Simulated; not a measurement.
# AlBH2 (singlet): one geometry, many settings at scale of all distances = 1.782, part 2 of 2

Gaussian basis; the settings change from run to run. Earlier steps stand in the parts before.

## 8. CCSDT(Q)/cc-pVDZ

in.yaml reads:

```yaml
crystal:
  periodic: [false, false, false]
  atoms:
    - {symbol: B, position_ang: [0.000000, 0.000000, 2.645888]}
    - {symbol: Al, position_ang: [0.000000, 0.000000, -1.346596]}
    - {symbol: H, position_ang: [0.000000, 1.790874, 3.833833]}
    - {symbol: H, position_ang: [0.000000, -1.790874, 3.833833]}
basis:
  gaussian: {orbitals: cc-pVDZ}
magnetization: {spin_polarized: true, initial_magnetization: 0}
hamiltonian: {xc: {name: PBE0}}
correlation: {method: ccsdt_q, electrons: outside_noble_gas}
```

Command:

```sh
dft run in.yaml --threads 1 --pin off --events-out ev --progress --plain --max-ram 2393MiB
```

Standard output:

```text
Functional definition: PBE0
  name "PBE0"
  cite "Adamo & Barone, J. Chem. Phys. 110, 6158 (1999) doi:10.1063/1.478522"
  cite "Perdew, Burke & Ernzerhof, Phys. Rev. Lett. 77, 3865 (1996) doi:10.1103/PhysRevLett.77.3865"
  parent pbe
  parameter a = 0.25
  parameter kappa = 0.804
  parameter beta = 0.06672455060314922
  exchange = (1 - a)*pbe_x(kappa = kappa, mu = beta*pi^2/3) + a*exact_x
  correlation = pbe_c(beta = beta)
746 factors; integrals over basis functions are off by at most 1.8e-7 eV
mean field evaluation 1: about -7288.2646 eV, gradient 1.1e1 eV
mean field evaluation 2: about -7288.2761 eV, gradient 1.1e1 eV
mean field evaluation 4: about -7288.7828 eV, gradient 1.5e1 eV
mean field evaluation 8: about -7291.1296 eV, gradient 2.5e-1 eV
mean field evaluation 16: about -7291.1310 eV, gradient 1.3e-4 eV
mean field evaluation 32: about -7291.3100 eV, gradient 2.6e-4 eV
mean field evaluation 64: about -7291.3100 eV, gradient 6.1e-6 eV
mean field evaluation 96: about -7291.3087 eV, gradient 1.8e-1 eV
mean field evaluation 128: about -7267.3827 eV, gradient 2.2e1 eV
mean field -7291.30997405 eV, -267.9506993191 hartree, gradient 6.7e-6 eV, S^2 0.680504; 9 other end points of the search recorded, 0 dependent functions left out
6 core orbitals not correlated: weight in the atoms' cores, before any rotation towards them, 1.000 or more for the frozen orbitals, at most 0.000 for the correlated occupied ones
reference -7276.12494830 eV, -267.3926599155 hartree; 4, 4 occupied and 32, 32 virtual orbitals, 746 factors
second order -3.38374837 eV of doubles, -0.28708879 eV of singles
cycle   1  -4.25340489 eV  change   -6.2e-1 eV  update   1.2e-1
cycle   2  -4.68600096 eV  change   -4.3e-1 eV  update   7.1e-2
cycle   3  -5.04380882 eV  change   -3.6e-1 eV  update   4.5e-2
cycle   4  -5.11011060 eV  change   -6.6e-2 eV  update   2.8e-2
cycle   5  -5.17134162 eV  change   -6.1e-2 eV  update   2.0e-2
cycle   6  -5.20478983 eV  change   -3.3e-2 eV  update   1.5e-2
cycle   7  -5.20474715 eV  change    4.3e-5 eV  update   1.2e-2
cycle   8  -5.21382486 eV  change   -9.1e-3 eV  update   1.1e-2
cycle   9  -5.23290096 eV  change   -1.9e-2 eV  update   9.5e-3
cycle  10  -5.23743794 eV  change   -4.5e-3 eV  update   8.4e-3
cycle  11  -5.25122197 eV  change   -1.4e-2 eV  update   7.2e-3
cycle  12  -5.26143038 eV  change   -1.0e-2 eV  update   4.8e-3
cycle  13  -5.26213595 eV  change   -7.1e-4 eV  update   3.1e-3
cycle  14  -5.26589612 eV  change   -3.8e-3 eV  update   1.8e-3
cycle  15  -5.26835384 eV  change   -2.5e-3 eV  update   1.1e-3
cycle  16  -5.26990216 eV  change   -1.5e-3 eV  update   8.3e-4
cycle  17  -5.27064007 eV  change   -7.4e-4 eV  update   5.6e-4
cycle  18  -5.27072528 eV  change   -8.5e-5 eV  update   3.8e-4
cycle  19  -5.27087415 eV  change   -1.5e-4 eV  update   2.4e-4
cycle  20  -5.27085727 eV  change    1.7e-5 eV  update   1.8e-4
cycle  21  -5.27092495 eV  change   -6.8e-5 eV  update   1.4e-4
cycle  22  -5.27098765 eV  change   -6.3e-5 eV  update   9.6e-5
cycle  23  -5.27097302 eV  change    1.5e-5 eV  update   6.0e-5
cycle  24  -5.27100770 eV  change   -3.5e-5 eV  update   3.9e-5
cycle  25  -5.27102843 eV  change   -2.1e-5 eV  update   3.2e-5
cycle  26  -5.27105446 eV  change   -2.6e-5 eV  update   2.6e-5
cycle  27  -5.27107221 eV  change   -1.8e-5 eV  update   2.0e-5
cycle  28  -5.27107081 eV  change    1.4e-6 eV  update   1.3e-5
cycle  29  -5.27105649 eV  change    1.4e-5 eV  update   8.4e-6
cycle  30  -5.27104996 eV  change    6.5e-6 eV  update   5.6e-6
cycle  31  -5.27104348 eV  change    6.5e-6 eV  update   4.6e-6
cycle  32  -5.27103679 eV  change    6.7e-6 eV  update   3.6e-6
cycle  33  -5.27103432 eV  change    2.5e-6 eV  update   2.7e-6
cycle  34  -5.27103454 eV  change   -2.2e-7 eV  update   2.0e-6
cycle  35  -5.27103313 eV  change    1.4e-6 eV  update   1.6e-6
cycle  36  -5.27103199 eV  change    1.1e-6 eV  update   1.3e-6
cycle  37  -5.27103021 eV  change    1.8e-6 eV  update   1.1e-6
cycle  38  -5.27102887 eV  change    1.3e-6 eV  update   8.8e-7
cycle  39  -5.27102843 eV  change    4.4e-7 eV  update   6.8e-7
cycle  40  -5.27102827 eV  change    1.6e-7 eV  update   5.8e-7
cycle  41  -5.27102820 eV  change    7.3e-8 eV  update   4.5e-7
cycle  42  -5.27102797 eV  change    2.3e-7 eV  update   3.9e-7
cycle  43  -5.27102757 eV  change    4.0e-7 eV  update   3.5e-7
cycle  44  -5.27102713 eV  change    4.3e-7 eV  update   2.4e-7
cycle  45  -5.27102697 eV  change    1.7e-7 eV  update   1.6e-7
perturbative correction -0.04713947 eV, -0.0017323437 hartree
WARN: these amplitudes may be one of several solutions (largest doubles amplitude 0.34, level shift 0.17 eV)
Total energy: -7281.44311474 eV, -267.5880989274 hartree
```

It took 20 s on 1 thread of Arm Neoverse V2, shared host.

From the report: ⟨S²⟩ of the determinant 0.681 (pure singlet: 0.00); correlation -5.3182 eV; T1 0.061; largest double amplitude 0.34. The determinant is far from a pure spin state, so its energy mixes those of several spin states (harmless only where they are near-degenerate, as at dissociation). The orbitals are Kohn-Sham ones, so correlation energy and T1 don't compare with those on Hartree-Fock orbitals. The report flags that the cluster equations may have other roots.

## 9. CCSD(T)/cc-pVDZ

in.yaml, as its differences from that of step 8:

```diff
@@ -9,4 +9,4 @@
   gaussian: {orbitals: cc-pVDZ}
-magnetization: {spin_polarized: true, initial_magnetization: 0}
-hamiltonian: {xc: {name: PBE0}}
-correlation: {method: ccsdt_q, electrons: outside_noble_gas}
+magnetization: {spin_polarized: false}
+hamiltonian: {xc: {name: PBE}}
+correlation: {method: ccsd_t, electrons: outside_noble_gas, diis_vectors: 12}
```

Same command.

Standard output:

```text
Functional definition: PBE
  name "PBE"
  cite "Perdew, Burke & Ernzerhof, Phys. Rev. Lett. 77, 3865 (1996) doi:10.1103/PhysRevLett.77.3865"
  parent pbe
  parameter kappa = 0.804
  parameter beta = 0.06672455060314922
  exchange = pbe_x(kappa = kappa, mu = beta*pi^2/3)
  correlation = pbe_c(beta = beta)
403 factors; integrals over basis functions are off by at most 8.6e-4 eV
mean field evaluation 1: about -7287.7690 eV, gradient 1.6e1 eV
mean field evaluation 2: about -7287.7676 eV, gradient 1.6e1 eV
mean field evaluation 4: about -7227.3954 eV, gradient 5.1e1 eV
mean field evaluation 8: about -7290.9031 eV, gradient 2.0e-1 eV
mean field evaluation 16: about -7269.0632 eV, gradient 3.8e1 eV
mean field evaluation 32: about -7284.5454 eV, gradient 4.0e0 eV
mean field evaluation 64: about -7290.8924 eV, gradient 5.9e-1 eV
mean field evaluation 96: about -7234.1102 eV, gradient 5.4e1 eV
mean field -7290.90374044 eV, -267.9357705091 hartree, gradient 1.4e-6 eV, S^2 0.000000; 8 other end points of the search recorded, 0 dependent functions left out; unrestricted orbitals would lower it
mean field evaluation 128: about -7276.3109 eV, gradient 3.0e0 eV
unrestricted determinant -7277.16064628 eV, -267.4307211141 hartree, S^2 1.5853
6 core orbitals not correlated: weight in the atoms' cores, before any rotation towards them, 1.000 or more for the frozen orbitals, at most 0.000 for the correlated occupied ones
reference -7274.86273348 eV, -267.3462743764 hartree; 4, 4 occupied and 32, 32 virtual orbitals, 403 factors
second order -4.48184668 eV of doubles, -0.50980906 eV of singles
cycle   1  -5.26808884 eV  change   -5.3e-1 eV  update   1.6e-1
cycle   2  -5.64380067 eV  change   -3.8e-1 eV  update   8.0e-2
cycle   3  -5.94455908 eV  change   -3.0e-1 eV  update   4.9e-2
cycle   4  -5.98091649 eV  change   -3.6e-2 eV  update   1.8e-2
cycle   5  -5.98853940 eV  change   -7.6e-3 eV  update   1.2e-2
cycle   6  -5.99307732 eV  change   -4.5e-3 eV  update   6.7e-3
cycle   7  -5.99180050 eV  change    1.3e-3 eV  update   2.8e-3
cycle   8  -5.99218606 eV  change   -3.9e-4 eV  update   1.4e-3
cycle   9  -5.99343984 eV  change   -1.3e-3 eV  update   4.3e-4
cycle  10  -5.99355946 eV  change   -1.2e-4 eV  update   2.5e-4
cycle  11  -5.99352345 eV  change    3.6e-5 eV  update   1.3e-4
cycle  12  -5.99358084 eV  change   -5.7e-5 eV  update   6.2e-5
cycle  13  -5.99359475 eV  change   -1.4e-5 eV  update   2.8e-5
cycle  14  -5.99358407 eV  change    1.1e-5 eV  update   1.3e-5
cycle  15  -5.99358691 eV  change   -2.8e-6 eV  update   5.3e-6
perturbative correction -0.41476453 eV, -0.0152423154 hartree
WARN: these amplitudes may be one of several solutions (largest doubles amplitude 0.27, level shift 0.63 eV)
Total energy: -7281.27108493 eV, -267.5817769483 hartree
```

Wall time 2.8 s (1 thread of Arm Neoverse V2, shared host).

From the report: correlation -6.4084 eV; T1 0.024; largest double amplitude 0.27. The orbitals are Kohn-Sham ones, so correlation energy and T1 don't compare with those on Hartree-Fock orbitals. The report flags that the cluster equations may have other roots.

## 10. CCSD on UHF/cc-pVDZ

in.yaml, as its differences from that of step 9:

```diff
@@ -9,4 +9,4 @@
   gaussian: {orbitals: cc-pVDZ}
-magnetization: {spin_polarized: false}
-hamiltonian: {xc: {name: PBE}}
-correlation: {method: ccsd_t, electrons: outside_noble_gas, diis_vectors: 12}
+magnetization: {spin_polarized: true, initial_magnetization: 0}
+correlation: {method: ccsd, electrons: outside_noble_gas}
+accuracy: high
```

Same command.

Standard output:

```text
Functional definition: HF
  name "HF"
  cite "Fock, Z. Phys. 61, 126 (1930) doi:10.1007/BF01340294"
  parent pbe
  exchange = exact_x
  correlation = 0
827 factors; integrals over basis functions are off by at most 3.2e-9 eV
mean field evaluation 1: about -7273.3671 eV, gradient 9.5e0 eV
mean field evaluation 2: about -7273.3777 eV, gradient 9.5e0 eV
mean field evaluation 4: about -7275.5074 eV, gradient 1.4e0 eV
mean field evaluation 8: about -7275.5877 eV, gradient 1.3e-1 eV
mean field evaluation 16: about -7275.7896 eV, gradient 1.3e0 eV
mean field evaluation 32: about -7277.1607 eV, gradient 1.5e-8 eV
mean field evaluation 64: about -7276.9783 eV, gradient 1.6e-2 eV
mean field evaluation 96: about -7275.5877 eV, gradient 1.3e-1 eV
mean field evaluation 128: about -7277.1607 eV, gradient 2.1e-8 eV
mean field evaluation 160: about -7276.2322 eV, gradient 2.3e0 eV
mean field evaluation 192: about -7277.0720 eV, gradient 4.5e-1 eV
mean field evaluation 224: about -7276.6291 eV, gradient 1.3e0 eV
mean field evaluation 256: about -7263.4663 eV, gradient 1.8e1 eV
mean field evaluation 288: about -7277.1592 eV, gradient 2.3e-1 eV
mean field evaluation 320: about -7277.1586 eV, gradient 2.2e-1 eV
mean field evaluation 352: about -7276.9724 eV, gradient 1.7e0 eV
mean field evaluation 384: about -7266.8324 eV, gradient 1.7e1 eV
mean field evaluation 416: about -7277.0000 eV, gradient 5.3e-2 eV
mean field evaluation 448: about -7276.1681 eV, gradient 1.2e0 eV
mean field evaluation 480: about -7276.1136 eV, gradient 4.7e0 eV
mean field evaluation 512: about -7276.9757 eV, gradient 3.7e-2 eV
mean field evaluation 544: about -7276.2671 eV, gradient 5.2e-2 eV
mean field evaluation 576: about -7276.2044 eV, gradient 2.0e-2 eV
mean field evaluation 608: about -7276.0861 eV, gradient 2.5e0 eV
mean field evaluation 640: about -7276.0546 eV, gradient 2.5e0 eV
mean field evaluation 672: about -7275.7629 eV, gradient 4.1e0 eV
mean field evaluation 704: about -7271.8269 eV, gradient 6.9e0 eV
mean field evaluation 736: about -7275.3181 eV, gradient 4.7e-2 eV
mean field evaluation 768: about -7273.9536 eV, gradient 1.5e0 eV
mean field evaluation 800: about -7270.8608 eV, gradient 7.8e0 eV
mean field evaluation 832: about -7276.1654 eV, gradient 8.8e-2 eV
mean field evaluation 864: about -7272.5681 eV, gradient 1.2e1 eV
mean field evaluation 896: about -7275.9254 eV, gradient 1.5e0 eV
mean field evaluation 928: about -7276.2044 eV, gradient 1.7e-2 eV
mean field evaluation 960: about -7276.0550 eV, gradient 9.8e-2 eV
mean field evaluation 992: about -7273.1238 eV, gradient 2.4e0 eV
mean field evaluation 1024: about -7270.5364 eV, gradient 6.2e0 eV
mean field evaluation 1056: about -7275.5400 eV, gradient 4.5e0 eV
mean field evaluation 1088: about -7277.0320 eV, gradient 2.5e-2 eV
mean field evaluation 1120: about -7274.5746 eV, gradient 4.4e0 eV
mean field evaluation 1152: about -7276.3810 eV, gradient 1.8e-3 eV
mean field evaluation 1184: about -7276.1659 eV, gradient 8.3e-3 eV
mean field evaluation 1216: about -7275.6797 eV, gradient 2.3e0 eV
mean field evaluation 1248: about -7273.9454 eV, gradient 1.7e0 eV
mean field evaluation 1280: about -7273.7607 eV, gradient 8.6e0 eV
mean field evaluation 1312: about -7277.0320 eV, gradient 1.9e-2 eV
mean field evaluation 1344: about -7277.0003 eV, gradient 6.1e-3 eV
mean field evaluation 1376: about -7276.6288 eV, gradient 1.1e0 eV
mean field evaluation 1408: about -7276.7007 eV, gradient 1.1e0 eV
mean field evaluation 1440: about -7275.9862 eV, gradient 1.0e0 eV
mean field evaluation 1472: about -7275.6444 eV, gradient 7.5e-2 eV
mean field evaluation 1504: about -7275.6466 eV, gradient 3.8e-2 eV
mean field evaluation 1536: about -7271.7303 eV, gradient 7.9e0 eV
mean field evaluation 1568: about -7276.2668 eV, gradient 8.4e-2 eV
mean field evaluation 1600: about -7274.7822 eV, gradient 3.1e0 eV
mean field evaluation 1632: about -7267.5127 eV, gradient 7.0e0 eV
mean field evaluation 1664: about -7273.7357 eV, gradient 5.4e0 eV
mean field evaluation 1696: about -7275.2965 eV, gradient 2.0e-2 eV
mean field evaluation 1728: about -7274.6291 eV, gradient 8.9e0 eV
mean field evaluation 1760: about -7276.9931 eV, gradient 3.3e-1 eV
mean field evaluation 1792: about -7277.0287 eV, gradient 3.0e-1 eV
mean field evaluation 1824: about -7272.1472 eV, gradient 3.4e0 eV
mean field evaluation 1856: about -7276.4009 eV, gradient 1.2e0 eV
mean field evaluation 1888: about -7276.8913 eV, gradient 6.0e-1 eV
mean field evaluation 1920: about -7274.6199 eV, gradient 9.3e0 eV
mean field evaluation 1952: about -7276.9558 eV, gradient 1.7e-1 eV
mean field evaluation 1984: about -7276.6921 eV, gradient 1.3e-1 eV
mean field -7277.16065813 eV, -267.4307215498 hartree, gradient 4.6e-8 eV, S^2 1.585285; 41 other end points of the search recorded, 0 dependent functions left out
determinant -7277.16065813 eV, -267.4307215498 hartree, with singles and doubles -7281.04234704 eV, -267.5733709859 hartree
determinant -7277.03203248 eV, -267.4259946443 hartree, with singles and doubles -7280.83052015 eV, -267.5655864913 hartree
determinant -7277.00033159 eV, -267.4248296580 hartree, with singles and doubles -7280.80152110 eV, -267.5645207961 hartree
determinant -7276.97834140 eV, -267.4240215334 hartree, with singles and doubles -7280.83628581 eV, -267.5657983754 hartree
determinant -7276.92010876 eV, -267.4218815232 hartree, with singles and doubles -7280.63217107 eV, -267.5582972969 hartree
determinant -7276.88146926 eV, -267.4204615480 hartree, with singles and doubles -7280.63130159 eV, -267.5582653442 hartree
determinant -7276.38099542 eV, -267.4020694736 hartree, with singles and doubles -7279.89588884 eV, -267.5312394242 hartree
determinant -7276.37873875 eV, -267.4019865426 hartree, with singles and doubles -7279.87914951 eV, -267.5306242651 hartree
determinant -7276.26731887 eV, -267.3978919373 hartree, with singles and doubles -7279.33503419 eV, -267.5106283959 hartree
determinant -7276.20443528 eV, -267.3955810079 hartree, with singles and doubles -7279.20091291 eV, -267.5056995300 hartree
determinant -7276.16588091 eV, -267.3941641609 hartree, with singles and doubles -7279.14657165 eV, -267.5037025252 hartree
determinant -7276.05539669 eV, -267.3901039409 hartree, with singles and doubles -7279.67821781 eV, -267.5232401615 hartree
determinant -7275.31853909 eV, -267.3630249237 hartree, with singles and doubles -7280.64091104 eV, -267.5586184851 hartree
determinant -7275.29655331 eV, -267.3622169609 hartree, with singles and doubles -7280.61603669 eV, -267.5577043697 hartree
determinant -7275.22352581 eV, -267.3595332501 hartree, with singles and doubles -7278.67356528 eV, -267.4863198618 hartree
determinant -7275.10883838 eV, -267.3553185645 hartree, with singles and doubles -7278.76989619 eV, -267.4898599574 hartree
determinant -7274.71459296 eV, -267.3408303127 hartree, with singles and doubles -7279.03019215 eV, -267.4994256578 hartree
determinant -7274.05299746 eV, -267.3165171265 hartree, with singles and doubles -7276.16122381 eV, -267.3939930157 hartree
determinant -7273.99399907 eV, -267.3143489757 hartree, with singles and doubles -7276.08837803 eV, -267.3913159828 hartree
determinant -7277.16065813 eV, -267.4307215498 hartree, with singles and doubles -7281.09363441 eV, -267.5752557621 hartree
determinant -7277.03203248 eV, -267.4259946443 hartree, with singles and doubles -7280.88562209 eV, -267.5676114502 hartree
determinant -7277.00033159 eV, -267.4248296580 hartree, with singles and doubles -7280.86107779 eV, -267.5667094640 hartree
determinant -7276.97834140 eV, -267.4240215334 hartree, with singles and doubles -7280.95156837 eV, -267.5700349313 hartree
determinant -7276.92010876 eV, -267.4218815232 hartree, with singles and doubles -7280.73060392 eV, -267.5619146377 hartree
determinant -7276.88146926 eV, -267.4204615480 hartree, with singles and doubles -7280.70827248 eV, -267.5610939724 hartree
determinant -7275.31853909 eV, -267.3630249237 hartree, with singles and doubles -7280.67905448 eV, -267.5600202307 hartree
determinant -7275.29655331 eV, -267.3622169609 hartree, with singles and doubles -7280.65540080 eV, -267.5591509740 hartree
determinant -7276.71048724 eV, -267.4141780746 hartree, with singles and doubles -7280.99472641 eV, -267.5716209600 hartree
determinant -7275.58847266 eV, -267.3729447992 hartree, with singles and doubles -7280.95526267 eV, -267.5701706943 hartree
6 core orbitals not correlated: weight in the atoms' cores, before any rotation towards them, 1.000 or more for the frozen orbitals, at most 0.000 for the correlated occupied ones
reference -7277.16065813 eV, -267.4307215498 hartree; 4, 4 occupied and 32, 32 virtual orbitals, 827 factors
second order -2.18750543 eV of doubles, -0.00000000 eV of singles
cycle   1  -3.93297990 eV  change   -3.6e-6 eV  update   5.4e-6
cycle   2  -3.93298352 eV  change   -3.6e-6 eV  update   4.4e-6
cycle   3  -3.93298718 eV  change   -3.7e-6 eV  update   2.9e-6
cycle   4  -3.93298728 eV  change   -1.0e-7 eV  update   1.3e-6
cycle   5  -3.93298739 eV  change   -1.1e-7 eV  update   6.1e-7
cycle   6  -3.93298774 eV  change   -3.5e-7 eV  update   3.6e-7
cycle   7  -3.93298751 eV  change    2.3e-7 eV  update   1.8e-7
cycle   8  -3.93298736 eV  change    1.6e-7 eV  update   1.1e-7
cycle   9  -3.93298723 eV  change    1.3e-7 eV  update   6.7e-8
cycle  10  -3.93298695 eV  change    2.8e-7 eV  update   1.6e-7
cycle  11  -3.93298670 eV  change    2.5e-7 eV  update   9.0e-8
cycle  12  -3.93298652 eV  change    1.8e-7 eV  update   5.3e-8
cycle  13  -3.93298638 eV  change    1.4e-7 eV  update   3.4e-8
cycle  14  -3.93298631 eV  change    7.2e-8 eV  update   2.1e-8
cycle  15  -3.93298626 eV  change    5.0e-8 eV  update   1.3e-8
cycle  16  -3.93298625 eV  change    1.2e-8 eV  update   5.8e-9
cycle  17  -3.93298625 eV  change    3.9e-9 eV  update   3.1e-9
cycle  18  -3.93298624 eV  change    3.8e-9 eV  update   2.1e-9
cycle  19  -3.93298624 eV  change    3.8e-9 eV  update   1.4e-9
cycle  20  -3.93298624 eV  change    2.6e-9 eV  update  8.0e-10
cycle  21  -3.93298623 eV  change    1.1e-9 eV  update  4.5e-10
cycle  22  -3.93298623 eV  change   5.2e-10 eV  update  3.0e-10
WARN: the results are in doubt because among natural orbitals full CI differs from the method by -0.214 eV
Total energy: -7281.09364437 eV, -267.5752561280 hartree
In doubt: among natural orbitals full CI differs from the method by -0.214 eV
```

Run time: 23 s. Hardware: 1 thread of Arm Neoverse V2, shared host.

From the report: ⟨S²⟩ of the determinant 1.585 (pure singlet: 0.00); correlation -3.9330 eV; T1 0.097; largest double amplitude 0.14. The determinant is far from a pure spin state, so its energy mixes those of several spin states (harmless only where they are near-degenerate, as at dissociation). Mind the lines of doubt at the end of the log.

## 11. All runs side by side

 † marks a result that the program doubts.

| level | correlated | functions | energy (eV) | time |
| --- | --- | --- | --- | --- |
| CISDT/STO-3G | valence | 16 | -7185.0392 | 0.33 s |
| CCSDT on RHF/cc-pVDZ | outside noble gas | 42 | -7281.4540 | 5 s |
| MP2 on RHF/aug-cc-pVDZ | outside noble gas | 68 | -7279.7192 | 0.93 s |
| BCCD on RHF/cc-pVDZ | all | 42 | -7281.0777 | 2.5 s |
| HF/def2-mTZVP (beside a point charge) |  | 47 | -7277.9360 | 0.18 s |
| CCSDTQ on RHF/STO-3G † | outside noble gas | 16 | -7185.9036 | 3.5 s |
| CCSDT(Q)/cc-pVDZ (on PBE0 orbitals) † | outside noble gas | 42 | -7281.4431 | 20 s |
| CCSD(T)/cc-pVDZ (on PBE orbitals) † | outside noble gas | 42 | -7281.2711 | 2.8 s |
| CCSD on UHF/cc-pVDZ † | outside noble gas | 42 | -7281.0936 | 23 s |

## 12. Results

This closing draws on all 2 parts.

| quantity | value |
| --- | --- |
| runs | 9 |
| quickest | HF/def2-mTZVP (beside a point charge), 0.18 s |
| slowest | CCSD on UHF/cc-pVDZ †, 23 s |

Total energies in different bases, with other cores or another treatment of relativity can't be set against each other. CCSD on UHF/cc-pVDZ † took 128 times as long as HF/def2-mTZVP (beside a point charge); the jobs differ in more than the method.
